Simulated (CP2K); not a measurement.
# C2H5F (SMILES CCF): PBE/aug-cc-pVDZ

What is the energy change on altering one bond length of C2H5F at PBE/aug-cc-pVDZ? 

The calculation is run with CP2K 2026.2.

1 further run of the same task is left out (it didn't finish).

**The experiment to reproduce.**

From NIST CCCBDB, for the gas: dipole moment 1.96 D.

The results are compared with them further down.

**1. The structure to begin with**

The species is C2H5F (8 atoms), meant as a singlet with charge 0. SMILES: `CCF`. Geometry: relaxed at PBE0-D4/def2-TZVP.

Bond lengths: C1–C2 1.504 Å, C2–F3 1.386 Å, C1–H4 1.093 Å, C1–H5 1.092 Å, C1–H6 1.091 Å, C2–H7 1.094 Å, C2–H8 1.094 Å. Some angles: C1–C2–F3 110.1°, C1–C2–H7 111.6°, C1–C2–H8 111.6°, F3–C2–H7 107.4°, F3–C2–H8 107.4°, C2–C1–H4 109.9°, C2–C1–H5 110.8°, C2–C1–H6 110.8°, H7–C2–H8 108.6°, H4–C1–H5 108.4°.

**2. A single-point energy at PBE/aug-cc-pVDZ**

job.inp

```
&global
   project_name job
   run_type ENERGY
   print_level MEDIUM
&end global
&force_eval
   method Quickstep
   &dft
      basis_set_file_name ./aug_cc_pvdz.basis
      potential_file_name POTENTIAL
      charge 0
      multiplicity 1
      # Quickstep
      &qs
         method GAPW
         eps_default 1.0E-10
      &end qs
      &mgrid
         cutoff 280
         rel_cutoff 50
         ngrids 4
      &end mgrid
      &poisson
         periodic NONE
         poisson_solver WAVELET
      &end poisson
      # self-consistent field
      &scf
         scf_guess ATOMIC
         eps_scf 1.0E-06
         max_scf 30
         &ot ON
            minimizer DIIS
            preconditioner FULL_ALL
         &end ot
         &outer_scf
            eps_scf 1.0E-06
            max_scf 10
         &end outer_scf
      &end scf
      &xc
         &xc_functional
            &gga_x_pbe
            &end gga_x_pbe
            &gga_c_pbe
            &end gga_c_pbe
         &end xc_functional
      &end xc
      # extra output
      &print
         &moments
            periodic F
            reference COM
            max_moment 1
         &end moments
         &mo_cubes
            nlumo 3
            nhomo -1
            write_cube F
         &end mo_cubes
         &lowdin ON
         &end lowdin
         &hirshfeld OFF
         &end hirshfeld
      &end print
   &end dft
   # atoms, cell and kinds
   &subsys
      # vacuum box
      &cell
         abc [angstrom] 14.7 14.7 14.7
         periodic NONE
      &end cell
      &coord
         UNIT bohr
         C     -0.8157948     1.0712857    -0.5000215
         C      0.7150724    -1.1321349     0.4355819
         F      3.1431815    -0.3522449     1.0327353
         H     -2.7285756     0.4486210    -0.9686736
         H      0.0351489     1.8868915    -2.1928382
         H     -0.9454300     2.5379022     0.9444851
         H      0.8768329    -2.6106566    -1.0011769
         H     -0.1063916    -1.9577563     2.1444612
      &end coord
      &topology
         &center_coordinates
         &end center_coordinates
      &end topology
      &kind C
         basis_set aug-cc-pVDZ
         potential ALL
         lebedev_grid 194
         radial_grid 100
      &end kind
      &kind F
         basis_set aug-cc-pVDZ
         potential ALL
         lebedev_grid 194
         radial_grid 100
      &end kind
      &kind H
         basis_set aug-cc-pVDZ
         potential ALL
         lebedev_grid 194
         radial_grid 100
      &end kind
   &end subsys
&end force_eval
```

Command:

```console
$ OMP_NUM_THREADS=1 cp2k.psmp -i job.inp > job.out 2>&1
```

Output:

```text
CP2K| version string:                                       CP2K version 2026.2
 CP2K| Input file name                                                   job.inp

 GLOBAL| Basis set file name                                 ./aug_cc_pvdz.basis
 GLOBAL| Potential file name                                           POTENTIAL
 GLOBAL| Coordinate file name                                      __STD_INPUT__
 GLOBAL| Method name                                                        CP2K
 GLOBAL| Project name                                                        job
 GLOBAL| Run type                                                         ENERGY
 GLOBAL| FFT library                                                       FFTW3
 GLOBAL| Diagonalization library                                       ScaLAPACK
 GLOBAL| Global print level                                               MEDIUM
 GLOBAL| Total number of message passing processes                             1
 GLOBAL| Number of threads for this process                                    1
 GLOBAL| CPU model name                                                  UNKNOWN

 CELL| Volume [angstrom^3]:                                          3176.523000
 CELL| Vector a [angstrom]:      14.700     0.000     0.000   |a| =    14.700000
 CELL| Vector b [angstrom]:       0.000    14.700     0.000   |b| =    14.700000
 CELL| Vector c [angstrom]:       0.000     0.000    14.700   |c| =    14.700000
 CELL| Angle (b,c), alpha [degree]:                                    90.000000
 CELL| Angle (a,c), beta  [degree]:                                    90.000000
 CELL| Angle (a,b), gamma [degree]:                                    90.000000
 CELL| Numerically orthorhombic:                                             YES
 CELL| Periodicity                                                          NONE

 GENERATE|  Preliminary Number of Bonds generated:                             0
 GENERATE|  Achieved consistency in connectivity generation.

 DFT| Spin restricted Kohn-Sham (RKS) calculation                            RKS
 DFT| Multiplicity                                                             1
 DFT| Number of spin states                                                    1
 DFT| Charge                                                                   0
 DFT| Self-interaction correction (SIC)                                       NO
 DFT| Cutoffs: density                                              1.000000E-10
 DFT|          gradient                                             1.000000E-10
 DFT|          tau                                                  1.000000E-10
 DFT|          cutoff_smoothing_range                               0.000000E+00
 DFT| XC density smoothing                                                  NONE
 DFT| XC derivatives                                                          PW

 FUNCTIONAL| GGA_X_PBE:
 FUNCTIONAL| {scale=1.000, spin-unpolarized}
 FUNCTIONAL| GGA_C_PBE:
 FUNCTIONAL| {scale=1.000, spin-unpolarized}

 QS| Method:                                                                GAPW
 QS| Density plane wave grid type                        NON-SPHERICAL FULLSPACE
 QS| Number of grid levels:                                                    4
 QS| Density cutoff [a.u.]:                                                140.0
 QS| Multi grid cutoff [a.u.]: 1) grid level                               140.0
 QS|                           2) grid level                                46.7
 QS|                           3) grid level                                15.6
 QS|                           4) grid level                                 5.2
 QS| Grid level progression factor:                                          3.0
 QS| Relative density cutoff [a.u.]:                                        25.0
 QS| Interaction thresholds: eps_pgf_orb:                                1.0E-05
 QS|                         eps_filter_matrix:                          0.0E+00
 QS|                         eps_core_charge:                            1.0E-12
 QS|                         eps_rho_gspace:                             1.0E-10
 QS|                         eps_rho_rspace:                             1.0E-10
 QS|                         eps_gvg_rspace:                             1.0E-05
 QS|                         eps_ppl:                                    1.0E-02
 QS|                         eps_ppnl:                                   1.0E-07
 QS| GAPW|      One center basis from orbital basis primitives
 QS| GAPW|                   eps_fit:                                    1.0E-04
 QS| GAPW|                   eps_iso:                                    1.0E-12
 QS| GAPW|                   eps_svd:                                    1.0E-08
 QS| GAPW|                   eps_cpc:                                    1.0E-10
 QS| GAPW|   atom-r-grid: quadrature:                                     GC_LOG
 QS| GAPW|      atom-s-grid:  max l :                                          4
 QS| GAPW|      max_l_rho0 :                                                   2

 ATOMIC KIND INFORMATION

  1. Atomic kind: C                                     Number of atoms:       2

     Orbital Basis Set                                               aug-cc-pVDZ

       Number of orbital shell sets:                                           6
[... 184 lines left out ...]
  Step     Update method      Time    Convergence         Total energy    Change
[... 18 lines left out ...]
  Core Hamiltonian energy:                                    -16.66969699434770
  Hartree energy:                                              46.54012586097623
  Exchange-correlation energy:                                 -8.80155842830665
[... 4 lines left out ...]
  Total energy:                                              -178.30957744567229
[... 1 line left out ...]
  outer SCF iter =    1 RMS gradient =   0.14E-01 energy =       -178.3095774457
[... 1 line left out ...]
  ----------------------------------- OT ---------------------------------------
  Minimizer      : DIIS                : direct inversion
                                         in the iterative subspace
                                         using   7 DIIS vectors
                                         safer DIIS on
  Preconditioner : FULL_ALL            : diagonalization, state selective
  Precond_solver : DEFAULT
  stepsize       :    0.15000000                  energy_gap     :    0.08000000
  eps_taylor     :   0.10000E-15                  max_taylor     :             4
  ----------------------------------- OT ---------------------------------------

  Step     Update method      Time    Convergence         Total energy    Change
  ------------------------------------------------------------------------------
     1 OT DIIS     0.15E+00    7.4     0.06190547      -178.3166589315 -7.08E-03
     2 OT DIIS     0.15E+00    3.6     0.02838662      -178.8229158494 -5.06E-01
     3 OT DIIS     0.15E+00    3.7     0.02062752      -178.8500181741 -2.71E-02
[... 9 lines of this table left out ...]
    13 OT DIIS     0.15E+00    3.5     0.00000052      -178.8699766789 -2.57E-10

  *** SCF run converged in    13 steps ***

  Electronic density on regular grids:        -19.1509742888        6.8490257112
  Core density on regular grids:               26.0000000000        0.0000000000
  Hard and soft densities (Lebedev):         -117.4439236109     -110.5948988666
  Total Rho_soft + Rho1_hard - Rho1_soft      -25.9999990331
  Total charge density (r-space):               0.0000009669
  Total Rho_soft + Rho0_soft (g-space):         0.0000009021

  Overlap energy of the core charge distribution:               0.00000417932745
  Self energy of the core charge distribution:               -169.84125271724756
  Core Hamiltonian energy:                                    -16.82138322120839
  Hartree energy:                                              46.18850213993864
  Exchange-correlation energy:                                 -8.92533390324128

  GAPW| Exc from hard and soft atomic rho1:                   -14.02396894048037
  GAPW| local Eh = 1 center integrals:                        -15.44654421601433

  Total energy:                                              -178.86997667892584

  outer SCF iter =    2 RMS gradient =   0.52E-06 energy =       -178.8699766789
  outer SCF loop converged in   2 iterations or   43 steps

 !-----------------------------------------------------------------------------!
                     Mulliken Population Analysis

 #  Atom  Element  Kind  Atomic population                           Net charge
       1     C        1          5.406509                              0.593491
       2     C        1          4.985183                              1.014817
       3     F        2          9.403246                             -0.403246
[... 4 lines of this table left out ...]
       8     H        3          1.321305                             -0.321305
 # Total charge                             26.000000                 -0.000000

 !-----------------------------------------------------------------------------!

 LOWDIN POPULATION ANALYSIS

 #  Atom  Element  Kind  Atomic population                           Net charge
       1     C        1          6.252802                             -0.252802
       2     C        1          6.162156                             -0.162156
       3     F        2          9.125620                             -0.125620
[... 4 lines of this table left out ...]
       8     H        3          0.888728                              0.111272
 # Total charge                             26.000000                 -0.000000

 ELECTRIC/MAGNETIC MOMENTS
  Reference Point [Bohr]             14.83938486     13.77780805     14.28330256
  Charges
    Electronic=    -26.00000000    Core=    26.00000000    Total=    -0.00000000
  Dipoles are based on the traditional operator.
  Dipole moment [Debye]
    X= -0.1732496E+01 Y= -0.3326622E+00 Z= -0.4724825E+00  Total=      1.8263206

  Eigenvalues of the occupied subspace spin            1
 ---------------------------------------------
     -24.26549705     -9.96651983     -9.89551938     -1.09435584
      -0.69807099     -0.56994821     -0.44830689     -0.44334217
      -0.40164624     -0.35060538     -0.34821938     -0.28975438
      -0.28240692
 Fermi Energy [eV] :   -7.684683

  Using OT eigensolver for additional unoccupied orbitals spin            1
  Lowest Eigenvalues of the unoccupied subspace spin            1
 -----------------------------------------------------
 WARNING : did not converge in ot_eigensolver
 number of iterations          299  exceeded maximum
 current gradient / target gradient   2.6853255027590301E-004  /    1.0000000000000001E-005
      -0.01688972      0.00643250      0.01204689

 HOMO - LUMO gap [eV] :    7.225090

 ENERGY| Total FORCE_EVAL ( QS ) energy [hartree]           -178.869976678925838

 MEMORY| Estimated peak process memory [MiB]                                1195

 -------------------------------------------------------------------------------
 ----                             MULTIGRID INFO                            ----
 -------------------------------------------------------------------------------
 count for grid        1:          27986          cutoff [a.u.]          140.00
 count for grid        2:           3273          cutoff [a.u.]           46.67
 count for grid        3:           2051          cutoff [a.u.]           15.56
 count for grid        4:            628          cutoff [a.u.]            5.19
 total gridlevel count  :          33938

 -------------------------------------------------------------------------------
 -                                                                             -
 -                                T I M I N G                                  -
 -                                                                             -
 -------------------------------------------------------------------------------
 SUBROUTINE                       CALLS  ASD         SELF TIME        TOTAL TIME
                                MAXIMUM       AVERAGE  MAXIMUM  AVERAGE  MAXIMUM
 CP2K                                 1  1.0    0.075    0.075  158.406  158.406
 qs_energies                          1  2.0    0.000    0.000  157.417  157.417
 scf_env_do_scf                       1  3.0    0.000    0.000  155.551  155.551
 scf_env_do_scf_inner_loop           43  4.0    0.004    0.004  148.141  148.141
 qs_ks_update_qs_env                 45  5.0    0.000    0.000  140.091  140.091
 rebuild_ks_matrix                   43  6.0    0.000    0.000  140.089  140.089
 qs_ks_build_kohn_sham_matrix        43  7.0    0.007    0.007  140.088  140.088
 fft_wrap_pw1pw2                    865 10.1    0.016    0.016   78.817   78.817
 fft_wrap_pw1pw2_140                604 11.4    9.427    9.427   76.471   76.471
 qs_vxc_create                       43  8.0    0.001    0.001   71.027   71.027
 xc_vxc_pw_create                    43  9.0    0.727    0.727   71.026   71.026
 xc_rho_set_and_dset_create          43 10.0    0.511    0.511   44.198   44.198
 fft3d_s                            866 12.1   35.897   35.897   35.907   35.907
 xc_pw_derive                       258 11.0    0.003    0.003   34.901   34.901
 pw_poisson_solve                    43  8.0    2.199    2.199   34.345   34.345
 -------------------------------------------------------------------------------

 -------------------------------------------------------------------------------
```

Wall time 2.6 min (1 thread of Arm Neoverse V1, shared host); peak memory 1.3 GiB.

[end of part 1 of 2]
